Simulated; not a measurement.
# AlBHF (triplet): correlated methods under varied settings at a displaced geometry (v1), part 2 of 2

Gaussian basis; the settings change from run to run.

## (7) CCSD/6-31G

Input file in.yaml:

```yaml
crystal:
  periodic: [false, false, false]
  atoms:
    - {symbol: Al, position_ang: [-0.014366, -0.086010, 1.447343]}
    - {symbol: B, position_ang: [-0.015199, 0.496790, -0.587037]}
    - {symbol: F, position_ang: [0.032765, -0.250305, -1.683070]}
    - {symbol: H, position_ang: [-0.070012, 1.691843, -0.723688]}
basis:
  gaussian: {orbitals: 6-31G}
magnetization: {spin_polarized: false, initial_magnetization: 2}
hamiltonian: {xc: {name: PBE0}, pseudopotentials: {relativity: none}}
correlation: {method: ccsd, electrons: outside_noble_gas}
output: {forces: true}
```

Launch:

```
$ dft run in.yaml --threads 1 --pin off --events-out ev --progress --plain --max-ram 2393MiB
```

Log:

```text
Functional definition: PBE0
  name "PBE0"
  cite "Adamo & Barone, J. Chem. Phys. 110, 6158 (1999) doi:10.1063/1.478522"
  cite "Perdew, Burke & Ernzerhof, Phys. Rev. Lett. 77, 3865 (1996) doi:10.1103/PhysRevLett.77.3865"
  parent pbe
  parameter a = 0.25
  parameter kappa = 0.804
  parameter beta = 0.06672455060314922
  exchange = (1 - a)*pbe_x(kappa = kappa, mu = beta*pi^2/3) + a*exact_x
  correlation = pbe_c(beta = beta)
371 factors; integrals over basis functions are off by at most 2.5e-4 eV
mean field evaluation 1: about -9994.7597 eV, gradient 2.4e1 eV
mean field evaluation 2: about -9994.8221 eV, gradient 2.4e1 eV
mean field evaluation 4: about -9996.6790 eV, gradient 5.5e0 eV
mean field evaluation 8: about -9996.7685 eV, gradient 8.0e-1 eV
mean field evaluation 16: about -9996.7754 eV, gradient 3.4e-3 eV
mean field evaluation 32: about -9996.7745 eV, gradient 3.1e-1 eV
mean field -9996.77535343 eV, -367.3747181810 hartree, gradient 6.7e-6 eV, S^2 2.000000; 3 other end points of the search recorded, 0 dependent functions left out
mean field evaluation 64: about -9973.2370 eV, gradient 1.0e-1 eV
7 core orbitals not correlated: weight in the atoms' cores, before any rotation towards them, 1.000 or more for the frozen orbitals, at most 0.000 for the correlated occupied ones
reference -9973.24926412 eV, -366.5101503452 hartree; 8, 6 occupied and 18, 20 virtual orbitals, 371 factors
second order -5.74388217 eV of doubles, -0.33050373 eV of singles
cycle   1  -5.81115304 eV  change    2.5e-1 eV  update   1.0e-1
cycle   2  -6.08327574 eV  change   -2.7e-1 eV  update   4.2e-2
cycle   3  -6.15958049 eV  change   -7.6e-2 eV  update   1.4e-2
cycle   4  -6.16639241 eV  change   -6.8e-3 eV  update   4.3e-3
cycle   5  -6.16680084 eV  change   -4.1e-4 eV  update   2.0e-3
cycle   6  -6.16683723 eV  change   -3.6e-5 eV  update   8.0e-4
cycle   7  -6.16673074 eV  change    1.1e-4 eV  update   4.1e-4
cycle   8  -6.16680285 eV  change   -7.2e-5 eV  update   1.9e-4
cycle   9  -6.16687572 eV  change   -7.3e-5 eV  update   9.0e-5
cycle  10  -6.16687274 eV  change    3.0e-6 eV  update   4.2e-5
cycle  11  -6.16686822 eV  change    4.5e-6 eV  update   1.9e-5
cycle  12  -6.16686438 eV  change    3.8e-6 eV  update   6.8e-6
cycle  13  -6.16686711 eV  change   -2.7e-6 eV  update   2.8e-6
cycle  14  -6.16686762 eV  change   -5.1e-7 eV  update   1.0e-6
cycle  15  -6.16686814 eV  change   -5.2e-7 eV  update   4.8e-7
cycle  16  -6.16686828 eV  change   -1.4e-7 eV  update   2.3e-7
the calculation of the forces begins
Total energy: -9979.41613239 eV, -366.7367785743 hartree
Atom 0 at    -0.014366    -0.086010     1.447343 Å, force     0.006316    -0.192781     0.291574 eV/Å
Atom 1 at    -0.015199     0.496790    -0.587037 Å, force    -0.107319     1.762281     1.724971 eV/Å
Atom 2 at     0.032765    -0.250305    -1.683070 Å, force     0.108633    -1.749688    -2.101133 eV/Å
Atom 3 at    -0.070012     1.691843    -0.723688 Å, force    -0.007631     0.180187     0.084588 eV/Å
Dipole moment:    -0.006611     0.028989     0.420358 e Å
```

It took 4.8 s on 1 thread of Arm Neoverse V1, shared host.

From the report: correlation -6.1669 eV; T1 0.018; largest double amplitude 0.10. The orbitals are Kohn-Sham ones, so correlation energy and T1 don't compare with those on Hartree-Fock orbitals.

## (8) BCCD(T) on UHF/STO-3G

Input file in.yaml:

```yaml
crystal:
  periodic: [false, false, false]
  atoms:
    - {symbol: Al, position_ang: [-0.014366, -0.086010, 1.447343]}
    - {symbol: B, position_ang: [-0.015199, 0.496790, -0.587037]}
    - {symbol: F, position_ang: [0.032765, -0.250305, -1.683070]}
    - {symbol: H, position_ang: [-0.070012, 1.691843, -0.723688]}
basis:
  gaussian: {orbitals: STO-3G}
magnetization: {spin_polarized: true, initial_magnetization: 2}
correlation: {method: bccd_t, electrons: all}
accuracy: high
output: {forces: true}
```

Launched as before.

Log:

```text
Functional definition: HF
  name "HF"
  cite "Fock, Z. Phys. 61, 126 (1930) doi:10.1007/BF01340294"
  parent pbe
  exchange = exact_x
  correlation = 0
349 factors; integrals over basis functions are off by at most 2.5e-8 eV
mean field evaluation 1: about -9845.7272 eV, gradient 1.3e1 eV
mean field evaluation 2: about -9845.7956 eV, gradient 1.3e1 eV
mean field evaluation 4: about -9847.5905 eV, gradient 1.6e0 eV
mean field evaluation 8: about -9847.6493 eV, gradient 1.7e-2 eV
mean field evaluation 16: about -9847.3703 eV, gradient 3.6e0 eV
mean field evaluation 32: about -9845.4368 eV, gradient 4.9e0 eV
mean field evaluation 64: about -9846.6925 eV, gradient 5.1e-4 eV
mean field evaluation 96: about -9843.8615 eV, gradient 2.6e-2 eV
mean field -9847.64927963 eV, -361.8944360499 hartree, gradient 2.5e-8 eV, S^2 2.025438; 5 other end points of the search recorded, 0 dependent functions left out
determinant -9847.64927963 eV, -361.8944360499 hartree, with singles and doubles -9850.68121651 eV, -362.0058576750 hartree
determinant -9846.69246263 eV, -361.8592736739 hartree, with singles and doubles -9849.24560784 eV, -361.9531000296 hartree
reference -9847.64927963 eV, -361.8944360499 hartree; 15, 13 occupied and 5, 7 virtual orbitals, 349 factors
second order -2.17085879 eV of doubles, -0.00000000 eV of singles
cycle   1  -3.01729290 eV  change    1.5e-2 eV  update   2.4e-2
cycle   2  -3.00744035 eV  change    9.9e-3 eV  update   9.4e-3
cycle   3  -3.00023687 eV  change    7.2e-3 eV  update   6.9e-3
cycle   4  -2.99921933 eV  change    1.0e-3 eV  update   4.3e-3
cycle   5  -3.00044922 eV  change   -1.2e-3 eV  update   1.9e-3
cycle   6  -2.99997614 eV  change    4.7e-4 eV  update   7.8e-4
cycle   7  -3.00019645 eV  change   -2.2e-4 eV  update   2.4e-4
cycle   8  -3.00020453 eV  change   -8.1e-6 eV  update   1.2e-4
cycle   9  -3.00017741 eV  change    2.7e-5 eV  update   4.8e-5
cycle  10  -3.00017893 eV  change   -1.5e-6 eV  update   2.2e-5
cycle  11  -3.00016770 eV  change    1.1e-5 eV  update   1.0e-5
cycle  12  -3.00016772 eV  change   -1.9e-8 eV  update   3.1e-6
cycle  13  -3.00016639 eV  change    1.3e-6 eV  update   1.4e-6
cycle  14  -3.00016658 eV  change   -1.9e-7 eV  update   6.0e-7
cycle  15  -3.00016616 eV  change    4.2e-7 eV  update   2.7e-7
cycle  16  -3.00016605 eV  change    1.1e-7 eV  update   1.4e-7
cycle  17  -3.00016604 eV  change    9.6e-9 eV  update   7.7e-8
cycle  18  -3.00016601 eV  change    2.9e-8 eV  update   5.5e-8
cycle  19  -3.00016579 eV  change    2.2e-7 eV  update   1.4e-7
cycle  20  -3.00016579 eV  change    4.6e-9 eV  update   6.9e-8
cycle  21  -3.00016576 eV  change    2.3e-8 eV  update   2.9e-8
cycle  22  -3.00016577 eV  change   -1.7e-9 eV  update   1.7e-8
cycle  23  -3.00016577 eV  change   4.4e-10 eV  update   1.2e-8
cycle  24  -3.00016577 eV  change   6.6e-10 eV  update   8.0e-9
cycle  25  -3.00016577 eV  change   -1.7e-9 eV  update   4.7e-9
cycle  26  -3.00016577 eV  change   -1.7e-9 eV  update   2.5e-9
perturbative correction -0.16928154 eV, -0.0062209819 hartree
the calculation of the forces begins
Total energy: -9850.81872694 eV, -362.0109110902 hartree
Atom 0 at    -0.014366    -0.086010     1.447343 Å, force     0.005805     0.480930    -2.141187 eV/Å
Atom 1 at    -0.015199     0.496790    -0.587037 Å, force    -0.067940     0.707854     2.519009 eV/Å
Atom 2 at     0.032765    -0.250305    -1.683070 Å, force     0.050961    -0.911335    -0.627551 eV/Å
Atom 3 at    -0.070012     1.691843    -0.723688 Å, force     0.011174    -0.277448     0.249728 eV/Å
Dipole moment:     0.002146    -0.256703     0.769998 e Å
```

Wall time 3 s (1 thread of Arm Neoverse V1, shared host).

From the report: ⟨S²⟩ of the determinant 2.025 (pure triplet: 2.00); correlation -3.1694 eV; largest double amplitude 0.16.

## (9) NEVPT2(8,5)/6-31G

Input file in.yaml:

```yaml
crystal:
  periodic: [false, false, false]
  atoms:
    - {symbol: Al, position_ang: [-0.014366, -0.086010, 1.447343]}
    - {symbol: B, position_ang: [-0.015199, 0.496790, -0.587037]}
    - {symbol: F, position_ang: [0.032765, -0.250305, -1.683070]}
    - {symbol: H, position_ang: [-0.070012, 1.691843, -0.723688]}
basis:
  gaussian: {orbitals: 6-31G, fitting: {mean_field: def2-universal-jkfit}}
magnetization: {spin_polarized: false, initial_magnetization: 2}
correlation: {method: sc_nevpt2, electrons: valence, active_space: {window: {electrons: 8, orbitals: 5}, states: [{multiplicity: 3, weights: [1, 0.5, 0.5]}], root: 2}}
```

The command is unchanged.

Log:

```text
Functional definition: HF
  name "HF"
  cite "Fock, Z. Phys. 61, 126 (1930) doi:10.1007/BF01340294"
  parent pbe
  exchange = exact_x
  correlation = 0
298 factors; integrals over basis functions are off by at most 5.0e-2 eV
mean field evaluation 1: about -9972.1130 eV, gradient 2.0e1 eV
mean field evaluation 2: about -9973.1085 eV, gradient 1.4e1 eV
mean field evaluation 4: about -9973.5966 eV, gradient 1.1e0 eV
mean field evaluation 8: about -9973.7550 eV, gradient 1.4e-6 eV
mean field evaluation 16: about -9973.2133 eV, gradient 2.7e-3 eV
mean field -9973.75503713 eV, -366.5287371606 hartree, gradient 1.4e-6 eV, S^2 2.000000; 4 other end points of the search recorded, 0 dependent functions left out
reference -9973.75503713 eV, -366.5287371606 hartree; 15, 13 occupied and 18, 20 virtual orbitals, 298 factors
state -9973.61205737 eV, -366.5234827512 hartree
state -9969.07445378 eV, -366.3567288952 hartree
state -9968.47287833 eV, -366.3346214051 hartree
state -9973.61205737 eV, -366.5234827512 hartree; corrected -9978.85272060 eV, -366.7160735729 hartree
state -9969.07445378 eV, -366.3567288952 hartree; corrected -9974.72674274 eV, -366.5644466830 hartree
state -9968.47287833 eV, -366.3346214051 hartree; corrected -9973.83430851 eV, -366.5316503300 hartree
WARN: 1 active orbitals are nearly empty or full. The corrections depend on them more than the energy does, and are more stable in an active space without them
Total energy: -9973.83430851 eV, -366.5316503300 hartree
```

Wall time 0.54 s (1 thread of Arm Neoverse V1, shared host).

From the report: 25 determinants; active occupations (of the averaged states) 2.00, 2.00, 1.50, 1.25, 1.25. The report marks this result as in doubt.

## (10) CCSD/cc-pVDZ

Input file in.yaml:

```yaml
crystal:
  periodic: [false, false, false]
  atoms:
    - {symbol: Al, position_ang: [-0.014366, -0.086010, 1.447343]}
    - {symbol: B, position_ang: [-0.015199, 0.496790, -0.587037]}
    - {symbol: F, position_ang: [0.032765, -0.250305, -1.683070]}
    - {symbol: H, position_ang: [-0.070012, 1.691843, -0.723688]}
basis:
  gaussian: {orbitals: cc-pVDZ}
magnetization: {spin_polarized: true, initial_magnetization: 2}
hamiltonian: {xc: {name: PBE}}
correlation: {method: ccsd, electrons: all}
```

Launched as before.

Log:

```text
Functional definition: PBE
  name "PBE"
  cite "Perdew, Burke & Ernzerhof, Phys. Rev. Lett. 77, 3865 (1996) doi:10.1103/PhysRevLett.77.3865"
  parent pbe
  parameter kappa = 0.804
  parameter beta = 0.06672455060314922
  exchange = pbe_x(kappa = kappa, mu = beta*pi^2/3)
  correlation = pbe_c(beta = beta)
484 factors; integrals over basis functions are off by at most 1.3e-3 eV
mean field evaluation 1: about -9992.0432 eV, gradient 2.6e1 eV
mean field evaluation 2: about -9992.0410 eV, gradient 2.6e1 eV
mean field evaluation 4: about -9994.6232 eV, gradient 1.8e1 eV
mean field evaluation 8: about -9997.5811 eV, gradient 5.7e-2 eV
mean field evaluation 16: about -9997.5806 eV, gradient 6.0e-5 eV
mean field evaluation 32: about -9973.8573 eV, gradient 3.1e1 eV
mean field evaluation 64: about -9997.5549 eV, gradient 8.5e-1 eV
mean field -9997.58057091 eV, -367.4043093773 hartree, gradient 3.8e-6 eV, S^2 2.003944; 3 other end points of the search recorded, 0 dependent functions left out
reference -9974.67027114 eV, -366.5623713900 hartree; 15, 13 occupied and 36, 38 virtual orbitals, 484 factors
second order -9.18629837 eV of doubles, -0.62275971 eV of singles
cycle   1  -9.47117400 eV  change    3.1e-1 eV  update   1.1e-1
cycle   2  -9.80694674 eV  change   -3.4e-1 eV  update   5.5e-2
cycle   3  -9.90651729 eV  change   -1.0e-1 eV  update   1.6e-2
cycle   4  -9.91631277 eV  change   -9.8e-3 eV  update   7.1e-3
cycle   5  -9.91638118 eV  change   -6.8e-5 eV  update   3.8e-3
cycle   6  -9.91723804 eV  change   -8.6e-4 eV  update   2.0e-3
cycle   7  -9.91699098 eV  change    2.5e-4 eV  update   1.0e-3
cycle   8  -9.91703735 eV  change   -4.6e-5 eV  update   4.7e-4
cycle   9  -9.91716908 eV  change   -1.3e-4 eV  update   1.7e-4
cycle  10  -9.91709654 eV  change    7.3e-5 eV  update   6.8e-5
cycle  11  -9.91708917 eV  change    7.4e-6 eV  update   3.5e-5
Total energy: -9984.58736031 eV, -366.9268176950 hartree
```

Run time: 6.5 s. Hardware: 1 thread of Arm Neoverse V1, shared host.

From the report: ⟨S²⟩ of the determinant 2.004 (pure triplet: 2.00); correlation -9.9171 eV; T1 0.019; largest double amplitude 0.10. The orbitals are Kohn-Sham ones, so correlation energy and T1 don't compare with those on Hartree-Fock orbitals.

## (11) The runs in one table

 † marks a result that the program doubts.

| level | correlated | functions | energy (eV) | time |
| --- | --- | --- | --- | --- |
| HF/6-31G* |  | 51 | -9974.9536 | 0.63 s |
| MP2 on UHF/cc-pVDZ | all | 51 | -9983.9193 | 1.4 s |
| BCCD(T) on ROHF/6-31G* | outside noble gas | 51 | -9983.3645 | 4.2 s |
| CISD/cc-pVDZ (beside a point charge) | valence | 51 | -9983.5690 | 7.5 s |
| CCSDT(Q)/B on ROHF/6-31G | valence | 33 | -9979.6809 | 15 s |
| CCSD/6-31G (on PBE0 orbitals) | outside noble gas | 33 | -9979.4161 | 4.8 s |
| BCCD(T) on UHF/STO-3G | all | 20 | -9850.8187 | 3 s |
| NEVPT2(8,5)/6-31G (excited root 2 of an average) † | valence | 33 | -9973.8343 | 0.54 s |
| CCSD/cc-pVDZ (on PBE orbitals) | all | 51 | -9984.5874 | 6.5 s |

## (12) Summary of results

The summary covers parts 1 to 2.

| quantity | value |
| --- | --- |
| runs | 9 |
| quickest | NEVPT2(8,5)/6-31G (excited root 2 of an average) †, 0.54 s |
| slowest | CCSDT(Q)/B on ROHF/6-31G, 15 s |

In words: Total energies in different bases, with other cores or another treatment of relativity can't be set against each other. CCSDT(Q)/B on ROHF/6-31G took 27 times as long as NEVPT2(8,5)/6-31G (excited root 2 of an average) †; the jobs differ in more than the method.
